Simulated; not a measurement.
**How well does each level of theory give the band gap of MgSiN2 (Pna2₁, No. 33)?**

Reference value: 5.6 ± 0.2 eV (measured, room temperature, no zero-point or thermal correction, soft X-ray absorption and emission; as tabulated in Fang (2021), arXiv:2108.07545).

| level (code) | value (eV) | cell (Å³/atom) | difference (eV) |
|---|---|---|---|
| LDA | 4.13 (indirect) | 10.62 | -1.47 |
| PBE | 4.15 (indirect) | 10.62 | -1.45 |
| PBEsol | 4.06 (indirect) | 10.62 | -1.54 |
| PBE-D3(BJ) | 4.19 | 10.59 | -1.41 |
| PBE-D4 | 4.17 | 10.62 | -1.43 |
| r²SCAN | 4.74 (indirect) | 10.62 | -0.86 |
| r²SCAN+rVV10 | 4.75 (indirect) | 10.55 | -0.85 |
| B3LYP (VWN-RPA form) | 6.08 (indirect) | 10.62 | +0.48 |
| HSE06 | 5.52 (indirect) | 10.62 | -0.08 |
| Hartree–Fock | 13.36 (indirect) | 10.62 | +7.76 |
| G0W0@PBEsol | 5.90 (indirect) | 10.62 | +0.30 |
| G0W0@PBEsol+SOC | 5.90 | 10.62 | +0.30 |

Once the reference is moved by up to 0.39 eV (a margin picked here for doubts on the reference and the settings, and for temperature and zero-point motion) and values within 0.03 eV count as equal, the nearest can be HSE06 (-0.08 eV), G0W0@PBEsol (+0.30 eV), G0W0@PBEsol+SOC (+0.30 eV) or B3LYP (VWN-RPA form) (+0.48 eV). Farthest off among them: Hartree–Fock (+7.76 eV). Within the reference's own bar: HSE06.

Semilocal Kohn–Sham gaps run low as a rule, and all computed gaps are for a static lattice, while measured ones hold electron–phonon shifts unless said otherwise.  PBE-D3(BJ), PBE-D4: the gap is read on the k mesh or supercell of the run alone and can be too large. PBE-D4: a distance lies near a switch of the dispersion term, which can move the cell. G0W0@PBEsol+SOC: spin–orbit coupling enters as the shift of the gap found with a semilocal functional. Values are at the measured cell; PBE-D3(BJ) at the level's own equilibrium cell; PBE-D4 at the level's own relaxed cell; r²SCAN+rVV10 at the level's own equilibrium cell. Cutoffs and k meshes differ between the levels. The program's density-functional and Hartree–Fock values are scalar-relativistic unless marked +SOC, with PAW data made under PBE.

Differences are worked out from the printed values.

The program is a first-principles code.
